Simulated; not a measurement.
We consider tetradymite Bi2Se3, described by r²SCAN+rVV10 (PAW).

Settings: plane-wave cutoff 560 eV, 10×10×10 k mesh, Fermi–Dirac smearing 0.01 eV, scalar-relativistic PAW data made under PBE.

Shape and atoms are relaxed at each volume.

The direct gap at Γ against volume; x = 100 ln(V/29.043 Å³). One gap is withheld.

| V (Å³/atom) | x | gap (eV) |
|---|---|---|
| 27.881 | -4.08 | ? |
| 28.462 | -2.02 | 0.522 |
| 29.043 | 0.00 | 0.601 |
| 29.623 | 1.98 | 0.687 |
| 30.204 | 3.92 | 0.784 |

Q: Fit a straight line to the rows shown, give the volume deformation potential and predict the withheld gap.

A: Means of the 4 rows: x̄ = 0.970, ȳ = 0.6485 eV. Σ(x − x̄)(y − ȳ) = 0.8629 and Σ(x − x̄)² = 19.604, so the slope is 0.0440 eV per unit of x, and dE_g/d ln V = 4.4 eV. At x = -4.08: 0.6485 + (0.0440) × (-4.08 − (0.970)) = 0.426 eV. The run gives 0.450 eV, 0.024 eV above the line, as the curve bends the same way over all rows.

Measured, for comparison: band gap 0.3 eV (temperature not stated, not corrected to a static lattice; as tabulated in Park and Ryu (2016), arXiv:1610.06451).

Spin–orbit coupling is not included; with these elements it can move the gap by several tenths of an eV or more. In Bi2Se3 it also inverts the band edges at Γ, so the gap and its slope with volume found here are those of the uninverted bands, and not of the real material.

Note: the bulk modulus comes from volumes at which shape and atoms were relaxed.

The program is an electronic-structure code.
